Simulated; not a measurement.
Results of LDA (PAW) for fcc Rh.

Run with plane-wave cutoff 520 eV, 30×30×30 k mesh, Fermi–Dirac smearing 0.058 eV (set by the program), no spin polarisation, scalar-relativistic PAW data made under PBE.

The cell has the measured lattice: a = b = c = 3.803 Å, α = β = γ = 90.00°.

Task: What does this level give for the Voigt–Reuss–Hill bulk modulus, elastic constant C12, elastic constant C44, polycrystal shear modulus (Hill average) and elastic constant C11?

Result: 
* **Voigt–Reuss–Hill bulk modulus**: 258 GPa
* **elastic constant C12**: 176 GPa
* **elastic constant C44**: 190 GPa
* **polycrystal shear modulus (Hill average)**: 160 GPa
* **elastic constant C11**: 423 GPa

Measured, for comparison: elastic constant C12 194 GPa, elastic constant C44 184 GPa, elastic constant C11 413 GPa (temperature not stated, not corrected to a static lattice; as tabulated in Mehl and Papaconstantopoulos (1996), arXiv:mtrl-th/9602003). Computed (rounded) less measured: elastic constant C12 -9 %, elastic constant C44 +3 %, elastic constant C11 +2 %. A static lattice is as a rule a little smaller and stiffer than an uncorrected measurement, which narrows the difference in the elastic constant C44, elastic constant C11 and would widen misses of the other sign.

Note: the cell isn't this level's own, so it is under about 11 GPa of tension, which softens it markedly. The differences from measurement therefore aren't those of LDA at its own, smaller lattice.

Elastic constants are with the ions relaxed.

Static lattice: no zero-point or thermal effects.

It cost roughly 7 core-minutes of CPU time.

The program is a first-principles code.
